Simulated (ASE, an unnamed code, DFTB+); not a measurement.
fcc Au, longitudinal phonon frequency at X

Reference value: 154 cm⁻¹ (measured, 298 K, no zero-point or thermal correction; as tabulated in Greeff and Graf (2004), arXiv:cond-mat/0311614).

Put these levels in order of the longitudinal phonon frequency at X that they give for fcc Au, smallest first: EMT (ASE), GFN1-xTB as cut by DFTB+, LDA (unnamed code), PBEsol (unnamed code), r²SCAN (unnamed code).

GFN1-xTB as cut by DFTB+ (112 cm⁻¹), EMT (116 cm⁻¹), r²SCAN (138 cm⁻¹), PBEsol (149 cm⁻¹), LDA (156 cm⁻¹)

Unless a cell is named, each level is at its own relaxed cell (EMT 16.68, GFN1-xTB as cut by DFTB+ 19.14, LDA 16.58, PBEsol 17.02, r²SCAN 17.55 Å³/atom).

Differences against the reference: EMT -25 %, GFN1-xTB as cut by DFTB+ -27 %, LDA +1.3 %, PBEsol -3.2 %, r²SCAN -10.4 %.

The measured value isn't corrected to a static lattice, so vibrations enter the comparison.  Density-functional levels without +SOC have no spin–orbit coupling. GFN1-xTB as cut by DFTB+: the method was fitted mainly to molecules, and its phonons of fcc Au include imaginary frequencies away from X (up to 13i cm⁻¹), so the crystal comes out dynamically unstable at this level. GFN1-xTB as cut by DFTB+: codes differ in how they cut the long-range tail of xTB's charge interaction in a crystal, so the value belongs to this code. Each level is taken at its own relaxed cell. Cutoffs differ between the levels. The unnamed code's density-functional and Hartree–Fock values are scalar-relativistic unless marked +SOC, with PAW data made under PBE.

Empirical potentials (EMT) are fitted to chosen data: where that held the value shown, agreement is built in, and what lay outside the fit can be far off.

Differences are worked out from the printed values.
